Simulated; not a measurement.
In DFT-PBEsol with PAW potentials, Pd in the fcc (Cu type) structure (Fm-3m) relaxes to a = 3.875 Å. Pd has 12 nearest neighbours from 2.74 Å (cuboctahedral).

Electronic character: metallic (no gap).

The bulk modulus is 204 GPa. The relaxed-ion elastic constants in GPa are C11 = 249, C12 = 183, C44 = 87.3. The elastic constants imply a Debye temperature near 303 K.

Measured, for comparison: a (Å) 3.876 [static lattice; 0 K; as given in Daniel Mejia-Rodriguez, S. B. Trickey, Physical review. B. (2018), arXiv:1807.09216] against 3.875; B₀ (GPa) 195 [static lattice; 0 K; as given in Vázquez-Parga, Fernández-Martínez, Viñes, J. Chem. Theory Comput. (2023), doi:10.1021/acs.jctc.3c00612] against 204; C11 (GPa) 234 [0 K or low temperature; 0 K; as given in Cristiano Malica, Andrea Dal Corso, Journal of Physics Condensed Matter (2021), arXiv:2109.00459] against 249. The calculation is for a static lattice.

The cell was relaxed with PBEsol under the symmetry of its start. The run is not spin-polarised. As this level gives no gap, shear constants depend on the k-mesh and smearing (Fermi–Dirac, 0.1 eV here). On the denser mesh and wider smearing of the elastic run this cell carries a stress of 0.4 GPa. Scalar-relativistic: spin–orbit coupling is off unless named, which matters more the heavier the elements.

Potentials: the later of the program's two PAW sets.
